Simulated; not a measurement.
# P3H (triplet): correlated methods under varied settings at a displaced geometry (v1)

Aim: run P3H (triplet) at one geometry under a spread of methods and options, and see what each costs and gives.

Computed with an electronic-structure code, Gaussian basis. Level: the settings change from run to run.

24 further runs of the same task are left out: 2 for a known fault of the program, 8 that didn't finish, 14 set aside as unsound or not needed. Runs told in other sessions of the task aren't counted.

## Step 1: The system

The geometry is a PBE0/def2-TZVP stationary point (not a proven minimum) with its atoms shifted at random (size 0.040 Å).

4 atoms, charge 0, spin multiplicity 3.

Atoms are counted from 1 here; the program's logs count them from 0.

Bond lengths: P1–P2 2.052 Å, P2–P3 2.100 Å, P3–H4 1.367 Å. Angles: P1–P2–P3 103.3°, P2–P3–H4 95.9°.

## Step 2: MRCISD+Q(16,9)/STO-3G

in.yaml reads:

```yaml
crystal:
  periodic: [false, false, false]
  atoms:
    - {symbol: P, position_ang: [-0.014670, -0.429388, 1.646396]}
    - {symbol: P, position_ang: [-0.015503, 0.852815, 0.044902]}
    - {symbol: P, position_ang: [0.032461, -0.440958, -1.608143]}
    - {symbol: H, position_ang: [-0.070316, 0.538735, -2.555322]}
basis:
  gaussian: {orbitals: STO-3G}
magnetization: {spin_polarized: false, initial_magnetization: 2}
correlation: {method: fic_mrcisd_q, electrons: outside_noble_gas, active_space: {window: {electrons: 16, orbitals: 9}}}
```

Launch:

```sh
$ dft run in.yaml --threads 1 --pin off --events-out ev --progress --plain --max-ram 2393MiB
```

Log, shortened:

```text
Functional definition: HF
  name "HF"
  cite "Fock, Z. Phys. 61, 126 (1930) doi:10.1007/BF01340294"
  parent pbe
[...]
300 factors; integrals over basis functions are off by at most 1.8e-5 eV
[...]
mean field -27516.92149537 eV, -1011.2282133157 hartree, gradient 2.7e-6 eV, S^2 2.000000; 8 other end points of the search recorded, 0 dependent functions left out
reference -27516.92149537 eV, -1011.2282133157 hartree; 24, 22 occupied and 4, 6 virtual orbitals, 300 factors
state -27516.93005212 eV, -1011.2285277702 hartree
contracted CI cycle   1: correlation 0.00000000 eV, 0.0000000000 hartree, residual 1.07e1 eV
contracted CI cycle   2: correlation -3.34417928 eV, -0.1228963218 hartree, residual 2.59e0 eV
contracted CI cycle   3: correlation -3.60255586 eV, -0.1323914860 hartree, residual 1.00e0 eV
contracted CI cycle   4: correlation -3.64798073 eV, -0.1340608191 hartree, residual 4.78e-1 eV
contracted CI cycle   5: correlation -3.65705362 eV, -0.1343942417 hartree, residual 1.70e-1 eV
contracted CI cycle   6: correlation -3.65802255 eV, -0.1344298491 hartree, residual 4.98e-2 eV
contracted CI cycle   7: correlation -3.65811295 eV, -0.1344331714 hartree, residual 1.70e-2 eV
contracted CI cycle   8: correlation -3.65812582 eV, -0.1344336441 hartree, residual 7.42e-3 eV
contracted CI cycle   9: correlation -3.65812802 eV, -0.1344337253 hartree, residual 2.58e-3 eV
contracted CI cycle  10: correlation -3.65812829 eV, -0.1344337350 hartree, residual 9.54e-4 eV
[...]
state -27516.93005212 eV, -1011.2285277702 hartree; corrected -27521.22883632 eV, -1011.3865051757 hartree
state -27516.90572877 eV, -1011.2276339038 hartree
contracted CI cycle   1: correlation 0.00000000 eV, 0.0000000000 hartree, residual 1.07e1 eV
contracted CI cycle   2: correlation -3.29029287 eV, -0.1209160327 hartree, residual 2.87e0 eV
contracted CI cycle   3: correlation -3.60681691 eV, -0.1325480766 hartree, residual 1.14e0 eV
contracted CI cycle   4: correlation -3.66942121 eV, -0.1348487421 hartree, residual 5.13e-1 eV
contracted CI cycle   5: correlation -3.67978417 eV, -0.1352295741 hartree, residual 2.08e-1 eV
contracted CI cycle   6: correlation -3.68118869 eV, -0.1352811893 hartree, residual 6.06e-2 eV
contracted CI cycle   7: correlation -3.68130611 eV, -0.1352855043 hartree, residual 1.86e-2 eV
contracted CI cycle   8: correlation -3.68131878 eV, -0.1352859698 hartree, residual 6.18e-3 eV
contracted CI cycle   9: correlation -3.68132033 eV, -0.1352860270 hartree, residual 2.59e-3 eV
contracted CI cycle  10: correlation -3.68132059 eV, -0.1352860365 hartree, residual 9.25e-4 eV
contracted CI cycle  11: correlation -3.68132063 eV, -0.1352860377 hartree, residual 3.36e-4 eV
state -27516.90572877 eV, -1011.2276339038 hartree; corrected -27521.28536510 eV, -1011.3885825703 hartree
state -27516.90572877 eV, -1011.2276339038 hartree; corrected -27521.28536510 eV, -1011.3885825703 hartree
the orbitals are reached from a further start. From the first start the search ends at -27516.93005197 eV, -1011.2285277650 hartree
WARN: the results are in doubt because another end's mean lies 0.024 eV lower, and its corrected mean 0.057 eV higher
Total energy: -27521.28536510 eV, -1011.3885825703 hartree
In doubt: another end's mean lies 0.024 eV lower, and its corrected mean 0.057 eV higher
```

Wall time 4.3 s (1 thread of Arm Neoverse V1, shared host); peak memory 0.41 GiB.

From the report: 81 determinants; active occupations 2.00, 2.00, 2.00, 2.00, 2.00, 2.00, 2.00, 1.00, 1.00. The program marks this result as in doubt; its last lines say why.

## Step 3: BCCD(T) on ROHF/6-31G

Changes to in.yaml since step 2:

```diff
@@ -8,4 +8,6 @@
 basis:
-  gaussian: {orbitals: STO-3G}
+  gaussian: {orbitals: 6-31G}
 magnetization: {spin_polarized: false, initial_magnetization: 2}
-correlation: {method: fic_mrcisd_q, electrons: outside_noble_gas, active_space: {window: {electrons: 16, orbitals: 9}}}
+correlation: {method: bccd_t, electrons: outside_noble_gas}
+accuracy: high
+output: {forces: true}
```

Launched as before.

Log, shortened:

```text
Functional definition: HF
  name "HF"
  cite "Fock, Z. Phys. 61, 126 (1930) doi:10.1007/BF01340294"
  parent pbe
[...]
871 factors; integrals over basis functions are off by at most 3.7e-9 eV
[...]
mean field -27825.70797840 eV, -1022.5759072641 hartree, gradient 1.8e-8 eV, S^2 2.000000; 10 other end points of the search recorded, 0 dependent functions left out
[...]
determinant -27825.70797840 eV, -1022.5759072641 hartree, with singles and doubles -27830.76635411 eV, -1022.7617991427 hartree
determinant -27825.65237336 eV, -1022.5738638163 hartree, with singles and doubles -27830.76953880 eV, -1022.7619161777 hartree
determinant -27825.61676754 eV, -1022.5725553265 hartree, with singles and doubles -27830.77645799 eV, -1022.7621704534 hartree
determinant -27823.86284558 eV, -1022.5080998833 hartree, with singles and doubles -27828.68471182 eV, -1022.6853001995 hartree
[...]
15 core orbitals not correlated: weight in the atoms' cores, before any rotation towards them, 1.000 or more for the frozen orbitals, at most 0.000 for the correlated occupied ones
reference -27825.61676754 eV, -1022.5725553265 hartree; 9, 7 occupied and 17, 19 virtual orbitals, 871 factors
second order -4.26012427 eV of doubles, -0.21322005 eV of singles
cycle   1  -5.16711362 eV  change   -7.0e-3 eV  update   1.5e-2
[...]
cycle  30  -5.16256675 eV  change   2.2e-10 eV  update   1.8e-9
perturbative correction -0.16182440 eV, -0.0059469370 hartree
[...]
Total energy: -27830.94115869 eV, -1022.7682230924 hartree
Atom 0 at    -0.014670    -0.429388     1.646396 Å, force     0.019837    -1.776766     2.729774 eV/Å
Atom 1 at    -0.015503     0.852815     0.044902 Å, force    -0.084893     3.339223    -0.114644 eV/Å
Atom 2 at     0.032461    -0.440958    -1.608143 Å, force     0.188959    -3.066378    -1.012171 eV/Å
Atom 3 at    -0.070316     0.538735    -2.555322 Å, force    -0.123904     1.503920    -1.602960 eV/Å
Dipole moment:    -0.006281     0.059420    -0.209459 e Å
```

It took 21 s on 1 thread of Arm Neoverse V1, shared host.

From the report: correlation -5.3244 eV; largest double amplitude 0.15.

## Step 4: MP2 on UHF/6-31G

Changes to in.yaml since step 3:

```diff
@@ -9,5 +9,3 @@
   gaussian: {orbitals: 6-31G}
-magnetization: {spin_polarized: false, initial_magnetization: 2}
-correlation: {method: bccd_t, electrons: outside_noble_gas}
-accuracy: high
-output: {forces: true}
+magnetization: {spin_polarized: true, initial_magnetization: 2}
+correlation: {method: mp2, electrons: valence}
```

Launched as before.

Log:

```text
Functional definition: HF
  name "HF"
  cite "Fock, Z. Phys. 61, 126 (1930) doi:10.1007/BF01340294"
  parent pbe
  exchange = exact_x
  correlation = 0
452 factors; integrals over basis functions are off by at most 2.2e-4 eV
mean field evaluation 1: about -27824.8313 eV, gradient 7.8e0 eV
mean field evaluation 2: about -27824.8389 eV, gradient 7.8e0 eV
mean field evaluation 4: about -27826.0728 eV, gradient 2.8e0 eV
mean field evaluation 8: about -27826.5635 eV, gradient 1.1e-1 eV
mean field evaluation 16: about -27824.2215 eV, gradient 2.0e0 eV
mean field -27826.56429836 eV, -1022.6073764420 hartree, gradient 2.5e-6 eV, S^2 2.457995; 1 other end points of the search recorded, 0 dependent functions left out
15 core orbitals not correlated: weight in the atoms' cores, before any rotation towards them, 1.000 or more for the frozen orbitals, at most 0.000 for the correlated occupied ones
reference -27826.56429836 eV, -1022.6073764420 hartree; 9, 7 occupied and 17, 19 virtual orbitals, 452 factors
second order -3.20763864 eV of doubles, -0.00000000 eV of singles
Total energy: -27829.77193700 eV, -1022.7252549877 hartree
```

It took 0.57 s on 1 thread of Arm Neoverse V1, shared host.

From the report: ⟨S²⟩ of the determinant 2.458 (pure triplet: 2.00).

## Step 5: MRCISD+Q(10,6)/STO-3G

Changes to in.yaml since step 4:

```diff
@@ -8,4 +8,4 @@
 basis:
-  gaussian: {orbitals: 6-31G}
-magnetization: {spin_polarized: true, initial_magnetization: 2}
-correlation: {method: mp2, electrons: valence}
+  gaussian: {orbitals: STO-3G}
+magnetization: {spin_polarized: false, initial_magnetization: 2}
+correlation: {method: fic_mrcisd_q, electrons: outside_noble_gas, active_space: {window: {electrons: 10, orbitals: 6}}}
```

The command is unchanged.

Log, shortened:

```text
Functional definition: HF
  name "HF"
  cite "Fock, Z. Phys. 61, 126 (1930) doi:10.1007/BF01340294"
  parent pbe
[...]
300 factors; integrals over basis functions are off by at most 1.8e-5 eV
[...]
mean field -27516.92149537 eV, -1011.2282133157 hartree, gradient 2.7e-6 eV, S^2 2.000000; 8 other end points of the search recorded, 0 dependent functions left out
reference -27516.92149537 eV, -1011.2282133157 hartree; 24, 22 occupied and 4, 6 virtual orbitals, 300 factors
state -27516.93005211 eV, -1011.2285277701 hartree
contracted CI cycle   1: correlation 0.00000000 eV, 0.0000000000 hartree, residual 1.07e1 eV
contracted CI cycle   2: correlation -3.31366090 eV, -0.1217747920 hartree, residual 2.63e0 eV
contracted CI cycle   3: correlation -3.58918297 eV, -0.1319000414 hartree, residual 1.10e0 eV
contracted CI cycle   4: correlation -3.64338520 eV, -0.1338919364 hartree, residual 5.60e-1 eV
contracted CI cycle   5: correlation -3.65505314 eV, -0.1343207252 hartree, residual 2.04e-1 eV
[...]
contracted CI cycle   9: correlation -3.68040164 eV, -0.1352522654 hartree, residual 2.60e-3 eV
contracted CI cycle  10: correlation -3.68040190 eV, -0.1352522751 hartree, residual 1.02e-3 eV
contracted CI cycle  11: correlation -3.68040194 eV, -0.1352522766 hartree, residual 4.43e-4 eV
contracted CI cycle  12: correlation -3.68040195 eV, -0.1352522769 hartree, residual 1.96e-4 eV
state -27516.90572868 eV, -1011.2276339004 hartree; corrected -27521.28465523 eV, -1011.3885564830 hartree
state -27516.90572868 eV, -1011.2276339004 hartree; corrected -27521.28465523 eV, -1011.3885564830 hartree
the orbitals are reached from a further start. From the first start the search ends at -27516.93005197 eV, -1011.2285277649 hartree
WARN: 2 active orbitals are nearly empty or full. The corrections depend on them more than the energy does, and are more stable in an active space without them
WARN: the results are in doubt because another end's mean lies 0.024 eV lower, and its corrected mean 0.057 eV higher
Total energy: -27521.28465523 eV, -1011.3885564830 hartree
In doubt: another end's mean lies 0.024 eV lower, and its corrected mean 0.057 eV higher
```

Run time: 2.9 s. Hardware: 1 thread of Arm Neoverse V1, shared host.

From the report: 36 determinants; active occupations 2.00, 2.00, 2.00, 2.00, 1.00, 1.00. The program marks this result as in doubt; its last lines say why.

## Step 6: BCCD on ROHF/cc-pVDZ

Changes to in.yaml since step 5:

```diff
@@ -8,4 +8,5 @@
 basis:
-  gaussian: {orbitals: STO-3G}
+  gaussian: {orbitals: cc-pVDZ}
 magnetization: {spin_polarized: false, initial_magnetization: 2}
-correlation: {method: fic_mrcisd_q, electrons: outside_noble_gas, active_space: {window: {electrons: 10, orbitals: 6}}}
+correlation: {method: bccd, electrons: valence}
+output: {forces: true}
```

The command is unchanged.

Log, shortened:

```text
Functional definition: HF
  name "HF"
  cite "Fock, Z. Phys. 61, 126 (1930) doi:10.1007/BF01340294"
  parent pbe
[...]
623 factors; integrals over basis functions are off by at most 1.1e-3 eV
[...]
mean field -27830.26040563 eV, -1022.7432058789 hartree, gradient 5.4e-6 eV, S^2 2.000000; 9 other end points of the search recorded, 0 dependent functions left out
[...]
determinant -27830.26040563 eV, -1022.7432058789 hartree, with singles and doubles -27840.21233872 eV, -1023.1089326742 hartree
determinant -27830.21650149 eV, -1022.7415924314 hartree, with singles and doubles -27840.21611712 eV, -1023.1090715278 hartree
determinant -27830.18660504 eV, -1022.7404937571 hartree, with singles and doubles -27840.22779920 eV, -1023.1095008363 hartree
determinant -27828.21035754 eV, -1022.6678680012 hartree, with singles and doubles -27838.03082473 eV, -1023.0287635137 hartree
[...]
15 core orbitals not correlated: weight in the atoms' cores, before any rotation towards them, 1.000 or more for the frozen orbitals, at most 0.000 for the correlated occupied ones
reference -27830.18660504 eV, -1022.7404937571 hartree; 9, 7 occupied and 35, 37 virtual orbitals, 623 factors
second order -8.72020454 eV of doubles, -0.23993518 eV of singles
cycle   1  -10.05106039 eV  change   -9.2e-3 eV  update   1.5e-2
[...]
cycle  16  -10.04913982 eV  change   -8.8e-7 eV  update   1.5e-6
[...]
Total energy: -27840.23574486 eV, -1023.1097928339 hartree
Atom 0 at    -0.014670    -0.429388     1.646396 Å, force     0.031275    -0.697880     0.781589 eV/Å
Atom 1 at    -0.015503     0.852815     0.044902 Å, force    -0.060936     1.302653    -0.258551 eV/Å
Atom 2 at     0.032461    -0.440958    -1.608143 Å, force     0.117926    -1.921794     0.538446 eV/Å
Atom 3 at    -0.070316     0.538735    -2.555322 Å, force    -0.088265     1.317022    -1.061484 eV/Å
Dipole moment:    -0.003986     0.044283    -0.129975 e Å
```

It took 28 s on 1 thread of Arm Neoverse V1, shared host; peak memory 0.26 GiB.

From the report: correlation -10.0491 eV; largest double amplitude 0.11.

## Step 7: All runs side by side

Where basis and cores are those of an earlier RCCSDT(Q)/cc-pVDZ run (-27840.7859 eV), and the records show the same count of frozen orbitals and kind of state, the miss against it is given; a blank cell means that this couldn't be shown. † marks a result that the program doubts.

```
                  level         correlated  functions  energy (eV)  from RCCSDT(Q) (meV)    time
MRCISD+Q(16,9)/STO-3G †  outside noble gas         28  -27521.2854                         4.3 s
  BCCD(T) on ROHF/6-31G  outside noble gas         41  -27830.9412                          21 s
       MP2 on UHF/6-31G            valence         41  -27829.7719                        0.57 s
MRCISD+Q(10,6)/STO-3G †  outside noble gas         28  -27521.2847                         2.9 s
   BCCD on ROHF/cc-pVDZ            valence         59  -27840.2357                 550.1    28 s
```

## Step 8: What came out

```
quantity                       value
    runs                           5
quickest    MP2 on UHF/6-31G, 0.57 s
 slowest  BCCD on ROHF/cc-pVDZ, 28 s
```

**Reading.** Total energies in different bases, with other cores or another treatment of relativity can't be set against each other. BCCD on ROHF/cc-pVDZ took 48 times as long as MP2 on UHF/6-31G; the jobs differ in more than the method.
